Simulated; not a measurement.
**BH2O (doublet): one geometry, many settings at distance O2–H4 = 0.771 Å**

What do other methods and options give for BH2O (doublet) at this geometry, and how long do they take?

Method: the settings change from run to run; program: unnamed code, Gaussian basis.

39 further runs of the same task are left out: 12 for a known fault of the program, 3 for a mislabelled method, 19 that didn't finish, 5 set aside as unsound or not needed.

## Step 1: The system

The geometry derives from a PBE0/def2-TZVP stationary point (not a proven minimum). One bond is set to the value named and the two fragments are kept rigid.

4 atoms, charge 0, spin multiplicity 2.

Atoms are counted from 1 here; the program's logs count them from 0.

Bond lengths: B1–O2 1.333 Å, B1–H3 1.201 Å, O2–H4 0.771 Å. Angles: O2–B1–H3 121.0°, B1–O2–H4 114.7°.

## Step 2: CCSD on UHF/def2-SVPD

File in.yaml:

```yaml
crystal:
  periodic: [false, false, false]
  atoms:
    - {symbol: B, position_ang: [0.000000, -0.243384, 0.737096]}
    - {symbol: O, position_ang: [0.000000, 0.155776, -0.534792]}
    - {symbol: H, position_ang: [0.000000, 0.554017, 1.634743]}
    - {symbol: H, position_ang: [0.000000, -0.416218, -1.051768]}
basis:
  gaussian: {orbitals: def2-SVPD}
magnetization: {spin_polarized: true, initial_magnetization: 1}
correlation: {method: ccsd, electrons: outside_noble_gas}
```

Run with:

```
$ dft run in.yaml --threads 1 --pin off --events-out ev --progress --plain --max-ram 2393MiB
```

Output:

```text
Functional definition: HF
  name "HF"
  cite "Fock, Z. Phys. 61, 126 (1930) doi:10.1007/BF01340294"
  parent pbe
  exchange = exact_x
  correlation = 0
578 factors; integrals over basis functions are off by at most 1.0e-3 eV
mean field evaluation 1: about -2734.0791 eV, gradient 2.4e1 eV
mean field evaluation 2: about -2734.0809 eV, gradient 2.4e1 eV
mean field evaluation 4: about -2736.4628 eV, gradient 2.4e0 eV
mean field evaluation 8: about -2736.5535 eV, gradient 1.3e-1 eV
mean field evaluation 16: about -2736.5375 eV, gradient 7.7e-1 eV
mean field evaluation 32: about -2733.6624 eV, gradient 1.1e-3 eV
mean field -2736.55388024 eV, -100.5665001960 hartree, gradient 2.3e-6 eV, S^2 0.753305; 1 other end points of the search recorded, 0 dependent functions left out
determinant -2736.55388024 eV, -100.5665001960 hartree, with singles and doubles -2743.97889518 eV, -100.8393644621 hartree
determinant -2733.66236655 eV, -100.4602390280 hartree, with singles and doubles -2741.25095824 eV, -100.7391146288 hartree
2 core orbitals not correlated: weight in the atoms' cores, before any rotation towards them, 1.000 or more for the frozen orbitals, at most 0.000 for the correlated occupied ones
reference -2736.55388024 eV, -100.5665001960 hartree; 6, 5 occupied and 51, 52 virtual orbitals, 578 factors
second order -6.96473120 eV of doubles, -0.00000000 eV of singles
cycle   1  -7.40866211 eV  change   -2.1e-1 eV  update   2.3e-2
cycle   2  -7.42737806 eV  change   -1.9e-2 eV  update   6.4e-3
cycle   3  -7.42921793 eV  change   -1.8e-3 eV  update   3.5e-3
cycle   4  -7.43060258 eV  change   -1.4e-3 eV  update   1.1e-3
cycle   5  -7.43070980 eV  change   -1.1e-4 eV  update   4.7e-4
cycle   6  -7.43083236 eV  change   -1.2e-4 eV  update   1.8e-4
cycle   7  -7.43083265 eV  change   -3.0e-7 eV  update   5.7e-5
cycle   8  -7.43084631 eV  change   -1.4e-5 eV  update   1.7e-5
cycle   9  -7.43084534 eV  change    9.7e-7 eV  update   5.4e-6
Total energy: -2743.98472558 eV, -100.8395787255 hartree
```

It took 1.9 s on 1 thread of Arm Neoverse V1, shared host.

From the report: ⟨S²⟩ of the determinant 0.753 (pure doublet: 0.75); correlation -7.4308 eV; T1 0.017; largest double amplitude 0.03.

## Step 3: NEVPT2(11,7)/STO-3G

Edit in.yaml of step 2 so:

```diff
@@ -8,4 +8,5 @@
 basis:
-  gaussian: {orbitals: def2-SVPD}
-magnetization: {spin_polarized: true, initial_magnetization: 1}
-correlation: {method: ccsd, electrons: outside_noble_gas}
+  gaussian: {orbitals: STO-3G}
+magnetization: {spin_polarized: false, initial_magnetization: 1}
+correlation: {method: sc_nevpt2, electrons: outside_noble_gas, active_space: {window: {electrons: 11, orbitals: 7}, states: [{multiplicity: 2, weights: [0.5, 1, 0.5, 1]}]}}
+accuracy: high
```

Launched as before.

Output:

```text
Functional definition: HF
  name "HF"
  cite "Fock, Z. Phys. 61, 126 (1930) doi:10.1007/BF01340294"
  parent pbe
  exchange = exact_x
  correlation = 0
187 factors; integrals over basis functions are off by at most 2.8e-8 eV
mean field evaluation 1: about -2699.2670 eV, gradient 1.5e1 eV
mean field evaluation 2: about -2699.3081 eV, gradient 1.5e1 eV
mean field evaluation 4: about -2700.5218 eV, gradient 1.6e0 eV
mean field evaluation 8: about -2700.5345 eV, gradient 2.4e-5 eV
mean field -2700.53445236 eV, -99.2428106364 hartree, gradient 1.0e-8 eV, S^2 0.750000; 0 other end points of the search recorded, 0 dependent functions left out
reference -2700.53445236 eV, -99.2428106364 hartree; 8, 7 occupied and 4, 5 virtual orbitals, 187 factors
state -2700.60722021 eV, -99.2454848055 hartree
state -2697.41005277 eV, -99.1279910693 hartree
state -2692.07638931 eV, -98.9319825524 hartree
state -2691.93209679 eV, -98.9266798998 hartree
state -2700.60722021 eV, -99.2454848055 hartree; corrected -2702.06714282 eV, -99.2991359717 hartree
state -2697.41005277 eV, -99.1279910693 hartree; corrected -2698.81436002 eV, -99.1795984086 hartree
state -2692.07638931 eV, -98.9319825524 hartree; corrected -2693.02133183 eV, -98.9667085494 hartree
state -2691.93209679 eV, -98.9266798998 hartree; corrected -2692.89453481 eV, -98.9620488447 hartree
Total energy: -2696.41771072 eV, -99.0915231713 hartree
```

Run time: 0.24 s. Hardware: 1 thread of Arm Neoverse V1, shared host.

From the report: 75 determinants; active occupations (of the averaged states) 2.00, 2.00, 1.99, 1.84, 1.61, 0.94, 0.60.

## Step 4: CASSCF(3,4)/6-31G

File in.yaml:

```yaml
crystal:
  periodic: [false, false, false]
  atoms:
    - {symbol: B, position_ang: [0.000000, -0.243384, 0.737096]}
    - {symbol: O, position_ang: [0.000000, 0.155776, -0.534792]}
    - {symbol: H, position_ang: [0.000000, 0.554017, 1.634743]}
    - {symbol: H, position_ang: [0.000000, -0.416218, -1.051768]}
basis:
  gaussian: {orbitals: 6-31G, point_charges: [{charge: 0.50, position_ang: [4.991, -0.079, -0.479]}]}
magnetization: {spin_polarized: false, initial_magnetization: 1}
correlation: {active_space: {window: {electrons: 3, orbitals: 4}, states: [{multiplicity: 2, weights: [1, 1, 1, 1]}], root: 1}}
```

Launched as before.

Output:

```text
Functional definition: HF
  name "HF"
  cite "Fock, Z. Phys. 61, 126 (1930) doi:10.1007/BF01340294"
  parent pbe
  exchange = exact_x
  correlation = 0
453 factors; integrals over basis functions are off by at most 9.4e-8 eV
mean field evaluation 1: about -2734.8690 eV, gradient 2.9e1 eV
mean field evaluation 2: about -2734.8711 eV, gradient 2.9e1 eV
mean field evaluation 4: about -2736.9611 eV, gradient 2.4e0 eV
mean field evaluation 8: about -2736.9952 eV, gradient 8.9e-4 eV
mean field -2736.99518372 eV, -100.5827177999 hartree, gradient 1.2e-6 eV, S^2 0.750000; 0 other end points of the search recorded, 0 dependent functions left out
reference -2736.99518372 eV, -100.5827177999 hartree; 8, 7 occupied and 14, 15 virtual orbitals, 453 factors
state -2736.90403007 eV, -100.5793679648 hartree
state -2733.67089488 eV, -100.4605524382 hartree
state -2728.96180457 eV, -100.2874965613 hartree
state -2728.55550615 eV, -100.2725653697 hartree
Total energy: -2733.67089488 eV, -100.4605524382 hartree
```

Run time: 0.42 s. Hardware: 1 thread of Arm Neoverse V1, shared host.

From the report: 24 determinants; active occupations (of the averaged states) 1.71, 0.75, 0.31, 0.23.

## Step 5: MP2 on UHF/cc-pVDZ

File in.yaml:

```yaml
crystal:
  periodic: [false, false, false]
  atoms:
    - {symbol: B, position_ang: [0.000000, -0.243384, 0.737096]}
    - {symbol: O, position_ang: [0.000000, 0.155776, -0.534792]}
    - {symbol: H, position_ang: [0.000000, 0.554017, 1.634743]}
    - {symbol: H, position_ang: [0.000000, -0.416218, -1.051768]}
basis:
  gaussian: {orbitals: cc-pVDZ}
magnetization: {spin_polarized: true, initial_magnetization: 1}
correlation: {method: mp2, electrons: outside_noble_gas}
scf: {lower_state_search: light}
output: {forces: true}
```

The command is unchanged.

Output:

```text
Functional definition: HF
  name "HF"
  cite "Fock, Z. Phys. 61, 126 (1930) doi:10.1007/BF01340294"
  parent pbe
  exchange = exact_x
  correlation = 0
344 factors; integrals over basis functions are off by at most 1.0e-3 eV
mean field evaluation 1: about -2736.3798 eV, gradient 2.2e1 eV
mean field evaluation 2: about -2736.3814 eV, gradient 2.2e1 eV
mean field evaluation 4: about -2738.5295 eV, gradient 2.3e0 eV
mean field evaluation 8: about -2738.6151 eV, gradient 1.3e-1 eV
mean field -2738.61546770 eV, -100.6422621376 hartree, gradient 2.2e-6 eV, S^2 0.753230; 0 other end points of the search recorded, 0 dependent functions left out
2 core orbitals not correlated: weight in the atoms' cores, before any rotation towards them, 1.000 or more for the frozen orbitals, at most 0.000 for the correlated occupied ones
reference -2738.61546770 eV, -100.6422621376 hartree; 6, 5 occupied and 30, 31 virtual orbitals, 344 factors
second order -6.70031821 eV of doubles, -0.00000000 eV of singles
the calculation of the forces begins
Total energy: -2745.31578591 eV, -100.8884942902 hartree
Atom 0 at     0.000000    -0.243384     0.737096 Å, force     0.000000    -0.189239     0.519237 eV/Å
Atom 1 at     0.000000     0.155776    -0.534792 Å, force     0.000000    15.740794    13.620906 eV/Å
Atom 2 at     0.000000     0.554017     1.634743 Å, force    -0.000000     0.084803     0.150579 eV/Å
Atom 3 at     0.000000    -0.416218    -1.051768 Å, force    -0.000000   -15.636357   -14.290722 eV/Å
Dipole moment:    -0.000000    -0.127170    -0.235880 e Å
```

Run time: 0.33 s. Hardware: 1 thread of Arm Neoverse V1, shared host.

From the report: ⟨S²⟩ of the determinant 0.753 (pure doublet: 0.75).

## Step 6: BCCD on UHF/cc-pVDZ

Edit in.yaml of step 5 so:

```diff
@@ -8,6 +8,6 @@
 basis:
-  gaussian: {orbitals: cc-pVDZ}
+  gaussian: {orbitals: cc-pVDZ, fitting: {mean_field: def2-universal-jkfit}}
 magnetization: {spin_polarized: true, initial_magnetization: 1}
-correlation: {method: mp2, electrons: outside_noble_gas}
-scf: {lower_state_search: light}
+correlation: {method: bccd, electrons: outside_noble_gas}
+accuracy: high
 output: {forces: true}
```

Launched as before.

Output:

```text
Functional definition: HF
  name "HF"
  cite "Fock, Z. Phys. 61, 126 (1930) doi:10.1007/BF01340294"
  parent pbe
  exchange = exact_x
  correlation = 0
188 factors; integrals over basis functions are off by at most 2.7e-1 eV
mean field evaluation 1: about -2736.3807 eV, gradient 2.2e1 eV
mean field evaluation 2: about -2737.9451 eV, gradient 1.3e1 eV
mean field evaluation 4: about -2738.6002 eV, gradient 7.5e-1 eV
mean field evaluation 8: about -2738.6147 eV, gradient 2.6e-8 eV
mean field evaluation 16: about -2735.4638 eV, gradient 3.0e0 eV
mean field evaluation 32: about -2735.6278 eV, gradient 3.7e-2 eV
mean field -2738.61466361 eV, -100.6422325879 hartree, gradient 2.6e-8 eV, S^2 0.753229; 1 other end points of the search recorded, 0 dependent functions left out
determinant -2738.61466361 eV, -100.6422325879 hartree, with singles and doubles -2745.79832168 eV, -100.9062271528 hartree
determinant -2735.62790204 eV, -100.5324711249 hartree, with singles and doubles -2742.95769916 eV, -100.8018362007 hartree
2 core orbitals not correlated: weight in the atoms' cores, before any rotation towards them, 1.000 or more for the frozen orbitals, at most 0.000 for the correlated occupied ones
reference -2738.61466361 eV, -100.6422325879 hartree; 6, 5 occupied and 30, 31 virtual orbitals, 188 factors
second order -6.69848424 eV of doubles, -0.00000000 eV of singles
cycle   1  -7.16598686 eV  change    1.8e-2 eV  update   9.5e-3
cycle   2  -7.16600186 eV  change   -1.5e-5 eV  update   2.7e-3
cycle   3  -7.16663090 eV  change   -6.3e-4 eV  update   8.3e-4
cycle   4  -7.16603406 eV  change    6.0e-4 eV  update   2.4e-4
cycle   5  -7.16615124 eV  change   -1.2e-4 eV  update   1.2e-4
cycle   6  -7.16618825 eV  change   -3.7e-5 eV  update   4.0e-5
cycle   7  -7.16618686 eV  change    1.4e-6 eV  update   1.5e-5
cycle   8  -7.16618788 eV  change   -1.0e-6 eV  update   5.7e-6
cycle   9  -7.16618804 eV  change   -1.6e-7 eV  update   1.9e-6
cycle  10  -7.16618770 eV  change    3.4e-7 eV  update   5.6e-7
cycle  11  -7.16618774 eV  change   -4.3e-8 eV  update   2.2e-7
cycle  12  -7.16618778 eV  change   -3.7e-8 eV  update   9.0e-8
cycle  13  -7.16618779 eV  change   -5.2e-9 eV  update   4.2e-8
cycle  14  -7.16618780 eV  change   -1.7e-8 eV  update   2.1e-8
cycle  15  -7.16618768 eV  change    1.2e-7 eV  update   4.1e-8
cycle  16  -7.16618770 eV  change   -2.1e-8 eV  update   1.5e-8
cycle  17  -7.16618769 eV  change    1.0e-8 eV  update   5.7e-9
cycle  18  -7.16618769 eV  change   5.9e-10 eV  update   1.9e-9
cycle  19  -7.16618769 eV  change  -3.0e-11 eV  update  7.0e-10
the calculation of the forces begins
Total energy: -2745.78085130 eV, -100.9055851282 hartree
Atom 0 at     0.000000    -0.243384     0.737096 Å, force     0.000000    -0.217284     0.407648 eV/Å
Atom 1 at     0.000000     0.155776    -0.534792 Å, force     0.000000    15.640080    13.608117 eV/Å
Atom 2 at     0.000000     0.554017     1.634743 Å, force    -0.000000     0.144089     0.236783 eV/Å
Atom 3 at     0.000000    -0.416218    -1.051768 Å, force    -0.000000   -15.566885   -14.252548 eV/Å
Dipole moment:    -0.000000    -0.128654    -0.227900 e Å
```

Run time: 2.9 s. Hardware: 1 thread of Arm Neoverse V1, shared host.

From the report: ⟨S²⟩ of the determinant 0.753 (pure doublet: 0.75); correlation -7.1662 eV; largest double amplitude 0.04.

## Step 7: BCCD(T)/def2-mTZVP

File in.yaml:

```yaml
crystal:
  periodic: [false, false, false]
  atoms:
    - {symbol: B, position_ang: [0.000000, -0.243384, 0.737096]}
    - {symbol: O, position_ang: [0.000000, 0.155776, -0.534792]}
    - {symbol: H, position_ang: [0.000000, 0.554017, 1.634743]}
    - {symbol: H, position_ang: [0.000000, -0.416218, -1.051768]}
basis:
  gaussian: {orbitals: def2-mTZVP}
magnetization: {spin_polarized: false, initial_magnetization: 1}
hamiltonian: {xc: {name: r2SCAN}}
correlation: {method: bccd_t, electrons: valence}
output: {forces: true}
```

Same command.

Output:

```text
Functional definition: r2SCAN
  name "r2SCAN"
  cite "Furness, Kaplan, Ning, Perdew & Sun, J. Phys. Chem. Lett. 11, 8208 (2020) doi:10.1021/acs.jpclett.0c02405"
  cite "Furness, Kaplan, Ning, Perdew & Sun, J. Phys. Chem. Lett. 11, 9248 (2020) doi:10.1021/acs.jpclett.0c03077"
  parent r2scan
  parameter k0 = 0.174
  parameter k1 = 0.065
  parameter a1 = 4.9479
  exchange = r2scan_x(k0 = k0, k1 = k1, a1 = a1)
  correlation = r2scan_c
459 factors; integrals over basis functions are off by at most 8.6e-4 eV
mean field evaluation 1: about -2747.6223 eV, gradient 5.7e1 eV
mean field evaluation 2: about -2747.6179 eV, gradient 5.7e1 eV
mean field evaluation 4: about -2751.8320 eV, gradient 1.6e1 eV
mean field evaluation 8: about -2752.5889 eV, gradient 6.2e-1 eV
mean field evaluation 16: about -2752.5901 eV, gradient 9.5e-6 eV
mean field -2752.59010353 eV, -101.1558205323 hartree, gradient 9.4e-6 eV, S^2 0.750000; 0 other end points of the search recorded, 0 dependent functions left out
2 core orbitals not correlated: weight in the atoms' cores, before any rotation towards them, 1.000 or more for the frozen orbitals, at most 0.000 for the correlated occupied ones
reference -2739.11806886 eV, -100.6607323896 hartree; 6, 5 occupied and 41, 42 virtual orbitals, 459 factors
second order -7.15266474 eV of doubles, -0.22789939 eV of singles
cycle   1  -7.22701642 eV  change    1.5e-1 eV  update   7.4e-2
cycle   2  -7.40535702 eV  change   -1.8e-1 eV  update   2.8e-2
cycle   3  -7.46579726 eV  change   -6.0e-2 eV  update   9.8e-3
cycle   4  -7.46874950 eV  change   -3.0e-3 eV  update   3.2e-3
cycle   5  -7.46837648 eV  change    3.7e-4 eV  update   1.4e-3
cycle   6  -7.46819582 eV  change    1.8e-4 eV  update   4.9e-4
cycle   7  -7.46809703 eV  change    9.9e-5 eV  update   1.7e-4
cycle   8  -7.46812608 eV  change   -2.9e-5 eV  update   5.3e-5
cycle   9  -7.46812843 eV  change   -2.4e-6 eV  update   1.8e-5
cycle  10  -7.46812522 eV  change    3.2e-6 eV  update   6.4e-6
cycle  11  -7.46812842 eV  change   -3.2e-6 eV  update   2.7e-6
cycle  12  -7.46812815 eV  change    2.7e-7 eV  update   9.8e-7
perturbative correction -0.22906845 eV, -0.0084181105 hartree
the calculation of the forces begins
mean field evaluation 32: about -2752.5945 eV, gradient 8.7e-2 eV
Total energy: -2746.81526546 eV, -100.9435991475 hartree
Atom 0 at     0.000000    -0.243384     0.737096 Å, force    -0.000000     0.115813     0.734064 eV/Å
Atom 1 at     0.000000     0.155776    -0.534792 Å, force     0.000000    15.441906    13.642334 eV/Å
Atom 2 at     0.000000     0.554017     1.634743 Å, force    -0.000000    -0.113662    -0.046680 eV/Å
Atom 3 at     0.000000    -0.416218    -1.051768 Å, force    -0.000000   -15.444057   -14.329718 eV/Å
Dipole moment:     0.000000    -0.106885    -0.190480 e Å
```

Run time: 9 s. Hardware: 1 thread of Arm Neoverse V1, shared host; peak memory 0.26 GiB.

From the report: correlation -7.6972 eV; largest double amplitude 0.03.

## Step 8: All runs side by side

Where basis and cores are those of an earlier UCCSDT(Q)/cc-pVDZ run (-2745.9856 eV), and the state is the same kind, the miss against it is given.

| level | correlated | functions | energy (eV) | from UCCSDT(Q) (meV) | time |
| --- | --- | --- | --- | --- | --- |
| CCSD on UHF/def2-SVPD | outside noble gas | 59 | -2743.9847 |  | 1.9 s |
| NEVPT2(11,7)/STO-3G (mean of several states) | outside noble gas | 12 | -2696.4177 |  | 0.24 s |
| CASSCF(3,4)/6-31G (excited root 1 of an average, beside a point charge) |  | 22 | -2733.6709 |  | 0.42 s |
| MP2 on UHF/cc-pVDZ | outside noble gas | 38 | -2745.3158 | 669.8 | 0.33 s |
| BCCD on UHF/cc-pVDZ | outside noble gas | 38 | -2745.7809 | 204.8 | 2.9 s |
| BCCD(T)/def2-mTZVP (on r2SCAN orbitals) | valence | 49 | -2746.8153 |  | 9 s |

## Step 9: What came out

```
quantity                                                 value
    runs                                                     6
quickest  NEVPT2(11,7)/STO-3G (mean of several states), 0.24 s
 slowest          BCCD(T)/def2-mTZVP (on r2SCAN orbitals), 9 s
```

**Reading.** Total energies in different bases, with other cores or another treatment of relativity can't be set against each other. BCCD(T)/def2-mTZVP (on r2SCAN orbitals) took 38 times as long as NEVPT2(11,7)/STO-3G (mean of several states); the jobs differ in more than the method. Among the correlated runs with a miss given, it spans +205 to +670 meV.
